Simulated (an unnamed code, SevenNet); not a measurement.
## Ladder of methods for the volume per atom of 1T (CdI2-type) PdTe2

Reference value: 24.14 Å³/atom (measured, temperature not stated, not corrected to a static lattice, from a published cell, pressure not stated; as tabulated in Pelayo et al. (2023), arXiv:2312.15371).

What do SevenNet-0, LDA, PBE, PBEsol+SOC, rVV10 give, and how far is each from the reference?


| level (code) | value (Å³/atom) | difference (%) |
|---|---|---|
| SevenNet-0 | 25.64 | +6.2 |
| LDA (unnamed code) | 23.37 | -3.2 |
| PBE (unnamed code) | 25.31 | +4.8 |
| PBEsol+SOC (unnamed code) | 23.98 | -0.7 |
| rVV10 (unnamed code) | 26.12 | +8.2 |

The levels aren't ranked against this reference (sources at odds).

The measured value isn't corrected to a static lattice, so vibrations enter the comparison. A static lattice is as a rule a little smaller than the measured one.  LDA: LDA has no dispersion term either, though it tends to give short spacings of layers, chains or molecules. PBE, PBEsol+SOC: the cell comes from a level without a dispersion term, which matters for the spacing of layers, chains or molecules. Cutoffs and k meshes differ between the levels. The unnamed code's density-functional and Hartree–Fock values are scalar-relativistic unless marked +SOC, with PAW data made under PBE.

Machine-learned potentials (SevenNet-0) are trained on DFT data: a solid inside that data is no test of them.

Differences are worked out from the printed values.

The unnamed code is a quantum-chemistry and plane-wave program.
